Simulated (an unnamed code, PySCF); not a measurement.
System: Si$_{2}$, charge 0, multiplicity 3. SMILES: [Si]=[Si]
Structure (B3LYP-D3(BJ)/def2-TZVP (unnamed code) minimum search):
```xyz
2

Si     0.0000     0.0000    -1.1339
Si     0.0000     0.0000     1.1339
```
Charge 0, spin multiplicity 3.

Wanted: enthalpy of formation at 298 K, in kcal/mol. Terms: LANL2DZ with its own core potentials from Na on; non-relativistic; UHF or UKS for open shells; spin-orbit terms left out. First-principles rows: single points at B3LYP-D3(BJ) geometries (unnamed code), with unscaled harmonic terms from B3LYP/6-31G* (unnamed code) at its own minima, enthalpies of formation by atomisation with measured atoms.

```json
[
 {"species": "[Si]=[Si] (triplet)", "coefficient": "+1", "E at B3LYP/LANL2DZ (unnamed code), Eh": "-7.62285", "E at M06-2X/def2-TZVPD (PySCF), Eh": "-578.81519", "H(298 K) - E, kcal/mol": "2.92"},
 {"species": "Si atom", "coefficient": "-2", "E at B3LYP/LANL2DZ (unnamed code), Eh": "-3.76347", "E at M06-2X/def2-TZVPD (PySCF), Eh": "-289.34926", "H(298 K) - E, kcal/mol": "-"}
]
```

The atoms take no thermal term, since their enthalpies of formation at 0 K are used: the result is the sum of coefficient times E, plus the molecule's thermal term, plus number times (enthalpy of formation minus H(298) - H(0)) over the atoms. Measured values of the atoms (G2/97 table in ASE), kcal/mol:

| atom | number | enthalpy of formation of the gas at 0 K | H(298) - H(0) of the element's standard state |
|---|---|---|---|
| Si | 2 | 106.60 | 0.76 |

Measured values: G2/97 table in ASE (Curtiss et al.); they hold spin-orbit and core effects, anharmonicity.  Value to compare with, the measured value: 139.9 kcal/mol. 1 Eh = 627.5095 kcal/mol.

Task: Work the quantity out at each level, and compare with the measured value.

Result: 
- B3LYP/LANL2DZ: the sum of coefficient times E is -0.09591 Eh, or -60.18 kcal/mol; the thermal terms add 2.92; the atoms' measured terms add 211.68. Result: 154.4 kcal/mol. Its error against the measured value is 14.5 kcal/mol. The molecule's energy here is that of a broken-symmetry solution, the lowest found, which has a spurious dipole across the bond.
- M06-2X/def2-TZVPD: the sum of coefficient times E is -0.11667 Eh, or -73.21 kcal/mol; the thermal terms add 2.92; the atoms' measured terms add 211.68. Result: 141.4 kcal/mol. Its error against the measured value is 1.5 kcal/mol. The molecule's energy here is that of a ³Πu state (its π levels are split), not of the ³Σg⁻ ground state, which lies close by, so the small error is no test of the level on the ground state.
